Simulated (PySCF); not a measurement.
Molecule: `C[Si](C)(C)C`, C4H12Si.

Numbering as in the mapped SMILES `[CH3:1][Si:2]([CH3:3])([CH3:4])[CH3:5]`; H(Xn) means a hydrogen on atom n.

Spin–spin couplings on one PBE0-D3(BJ)/def2-SVP geometry, PySCF 2.14.0 with density-fitted response routines, gas phase, non-relativistic, equivalent pairs averaged (spin–dipole term only in couplings to heteroatoms); isotopes ¹³C, ¹H, ²⁹Si; functional B3LYP.

Reference values (Hz): ¹J(C1,H(C1)) = 118.2 (measured; liquid or solution; F. J. Weigert, PhD thesis, Caltech 1968 (Carbon-13 magnetic resonance spectroscopy)); ¹J(Si2,C1) = 51.0 (measured; liquid or solution; F. J. Weigert, PhD thesis, Caltech 1968 (Carbon-13 magnetic resonance spectroscopy)).

How do the couplings (Hz) change with the basis set? Times are CPU seconds on shared hosts with different chips, so compare them loosely. Far from the basis limit: 6-31G*, pcJ-0, def2-TZVP, cc-pVTZ.

## Answers


| basis set | functions | ¹J(C1,H(C1)) | ¹J(Si2,C1) | mean abs. error | core-s |
| --- | --- | --- | --- | --- | --- |
| 6-31G* | 98 | 135.5 | -54.5 | 10.4 | 11 |
| pcJ-0 | 105 | 109.5 | -43.5 | 8.1 | 12 |
| def2-TZVP | 233 | 120.0 | -43.4 | 4.7 | 40 |
| pcJ-1 | 259 | 127.9 | -50.1 | 5.3 | 35 |
| cc-pVTZ | 322 | 113.2 | -39.2 | 8.4 | 63 |

Errors compare magnitudes, without vibrational corrections, and the largest couplings weigh most in the mean. Closest: def2-TZVP; furthest: 6-31G*.

The Fermi-contact term samples the wavefunction at the nucleus, which is why sets with added tight s functions (names with J) are made for couplings. Agreement of an ordinary basis with the reference is then largely a cancellation of errors.

Hardware for the timed runs behind this: one thread of Intel Xeon 6975P-C (where recorded). Some machines were shared with other jobs.
